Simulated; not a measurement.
In DFT-PBE+D3(BJ) with PAW potentials, Ru in the hcp (Mg type) structure (P6_3/mmc) relaxes to a = 2.698 Å, c = 4.265 Å. Ru has 12 nearest neighbours from 2.64 Å (anticuboctahedral).

Electronic character: metallic (no gap).

Measured, for comparison: V (Å³/atom) 13.45 [static lattice; 0 K; as given in K. Lejaeghere, V. Van Speybroeck, G. Van Oost et al., Critical reviews in solid state and materials sciences (2013), arXiv:1204.2733] against 13.45. The calculation is for a static lattice.

Symmetry was held in the PBE+D3(BJ) relaxation. No spin polarisation was allowed. The pairwise dispersion correction was not fitted to metals. Axis ratios of metals converge slowly with the k-mesh, so a and c are less sure than the volume. Scalar-relativistic: spin–orbit coupling is off unless named, which matters more the heavier the elements.

Potentials: the later of the program's two PAW sets.
